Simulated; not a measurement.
**Li₂Se, first-principles data**

Li2Se:
```
CELL_PARAMETERS angstrom
      0.00000     2.98458     2.98458
      2.98458     0.00000     2.98458
      2.98458     2.98458     0.00000
ATOMIC_POSITIONS crystal
  Li 0.25000 0.25000 0.25000
  Li 0.75000 0.75000 0.75000
  Se 0.00000 0.00000 0.00000
```

Space group Fm-3m (No. 225), anti-fluorite; conventional cell a = b = c = 5.969 Å, α = β = γ = 90.00°.

Method: HSE06 in a plane-wave PAW code. Geometry: relaxed at this level of theory. Other levels are named where they apply.

### Cell and energy

```yaml
volume_per_atom: 17.72 Å³
density: 2.90 g/cm³
```

### Electronic structure

```yaml
band_gap: 3.81 eV (indirect)
valence_band_maximum: at Γ
conduction_band_minimum: at X (3 equivalent valleys)
smallest_direct_gap_on_the_standard_path: 4.42 eV
Gap with spin–orbit coupling: 3.67 eV (at the special points and the edges found without it)
```

### Mechanics

```yaml
Bulk modulus (Birch–Murnaghan fit): 35.7 GPa
Pressure derivative B′: 3.9
```

### Charges

```yaml
bader_charges: Li +0.87, Se -1.74 e
```

Measured values beside these (the calculation is for a static lattice, so differences also hold thermal and zero-point effects unless the basis says static lattice):

| quantity | measured | HSE06 | basis and source |
|---|---|---|---|
| a (Å) | 6.002 | 5.969 | temperature not stated; as given in Syrotyuk, Shved, Condensed Matter Physics (2015), arXiv:1510.06546 |

The cell was relaxed with HSE06 under the symmetry of its start. The hybrid was solved on a coarse mesh, the path and, where they were found, the r²SCAN edge points; its band edges are the extreme levels among these. Scalar-relativistic: spin–orbit coupling is off unless named, which matters more the heavier the elements.

Potentials: the later of the program's two PAW sets.
